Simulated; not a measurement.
According to PBEsol (plane waves, PAW), RuS$_{2}$ in the cubic phase (Pa-3; Ru on 4a, S on 8c) relaxes to a = 5.580 Å. Ru has 6 nearest neighbours from 2.33 Å (octahedral); S has 4 nearest neighbours from 2.20 Å (tetrahedral). Its formation energy from the elements is -0.71 eV/atom, with no fitted shifts.

It is gapped at this level: 0.48 eV (indirect). The valence maximum lies on the Γ–X line, 89 % of the way from Γ and the conduction minimum at Γ. HSE06 on the same cell gives 1.51 eV. Gap from PBEsol with spin–orbit coupling: 0.47 eV. The electron mass is 0.34 mₑ (isotropic). The hole mass is 0.55, 0.89, 2.5 mₑ (principal values).

An equation-of-state fit gives a bulk modulus of 197 GPa. The relaxed-ion elastic constants in GPa are C11 = 449, C12 = 72.0, C44 = 105. The elastic constants imply a Debye temperature near 620 K. Perturbation theory gives ε∞ = 16.6. Born charges are Ru -4.50, S +2.25 e.

Measured, for comparison: ΔH_f (eV/atom) -0.71 [room temperature; 298 K; as given in Amanda Wang, Ryan Kingsbury, Matthew McDermott et al., Scientific Reports (2021), doi:10.1038/s41598-021-94550-5] against -0.71. The calculation is for a static lattice.

Symmetry was held in the PBEsol relaxation. No spin polarisation was allowed. The references are the lowest solids computed at this level, not always the standard phases. Spin–orbit coupling is left out wherever it is not named.

Potentials: the later of the program's two PAW sets.
